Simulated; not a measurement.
## Computed properties of Pt

Pt:
```yaml
crystal:
  lattice:
    - [0.00000, 1.96487, 1.96487]
    - [1.96487, 0.00000, 1.96487]
    - [1.96487, 1.96487, 0.00000]
  atoms:
    - { symbol: Pt, position: [0.00000, 0.00000, 0.00000] }
```

Space group Fm-3m (No. 225), fcc (Cu type); conventional cell a = b = c = 3.9297 Å, α = β = γ = 90.00°.

Method: plane-wave PAW r²SCAN+D4. Structure relaxed to zero pressure with the same functional. Other levels are named where they apply.

**Cell and energy**

```json
{
  "volume_per_atom": "15.17 Å³",
  "density": "21.35 g/cm³"
}
```

**Electronic structure**

```json
{
 "electronic_character": "metallic (no gap)",
 "Density of states at the Fermi level": "1.9 states/eV per atom (mean over ±0.08 eV)"
}
```

Measured values beside these (the calculation is for a static lattice, so differences also hold thermal and zero-point effects unless the basis says static lattice):

| quantity | measured | r²SCAN+D4 | basis and source |
|---|---|---|---|
| a (Å) | 3.913 | 3.930 | static lattice; 0 K; static lattice: zero-point anharmonic expansion removed; as given in Daniel Mejia-Rodriguez, S. B. Trickey, Physical review. B. (2018), arXiv:1807.09216 |

The cell was relaxed with r²SCAN+D4 under the symmetry of its start. The run is not spin-polarised. The pairwise dispersion correction was not fitted to metals. Spin–orbit coupling is left out wherever it is not named.

Potentials: the later of the program's two PAW sets.
